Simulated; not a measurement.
With r²SCAN in a plane-wave PAW code, ZnGeP2 in the chalcopyrite structure (I-42d) relaxes to a = 5.447 Å, c = 10.730 Å. Zn has 4 nearest neighbours from 2.36 Å (tetrahedral); Ge has 4 nearest neighbours from 2.33 Å (tetrahedral); P has 4 nearest neighbours from 2.33 Å (tetrahedral). Against the elements it lies at -0.29 eV/atom, with no fitted shifts.

It is gapped at this level: 1.43 eV (indirect). The valence maximum lies at Γ and the conduction minimum on the M–S line, 36 % of the way from M (4 equivalent valleys).

Measured, for comparison: gap (eV) 2.05 [pseudodirect; temperature not stated; sources disagree; as given in Sergey N. Rashkeev, Sukit Limpijumnong, Walter R. L. Lambrecht, Physical review. B, Condensed matter (1999), arXiv:cond-mat/9809378] against 1.43 (no spin–orbit coupling); a (Å) 5.463 [temperature not stated; as given in Sergey N. Rashkeev, Sukit Limpijumnong, Walter R. L. Lambrecht, Physical review. B, Condensed matter (1999), arXiv:cond-mat/9809378] against 5.447; c (Å) 10.740 [temperature not stated; as given in Sergey N. Rashkeev, Sukit Limpijumnong, Walter R. L. Lambrecht, Physical review. B, Condensed matter (1999), arXiv:cond-mat/9809378] against 10.730. The calculation is for a static lattice.

The r²SCAN relaxation kept the symmetry of its start. The references are the lowest solids computed at this level, not always the standard phases. Scalar-relativistic: spin–orbit coupling is off unless named, which matters more the heavier the elements.

Potentials: the earlier of the program's two PAW sets. The files were generated under PBE; for other functionals the program regenerates the frozen cores, and for LDA and PBEsol the local potential too.
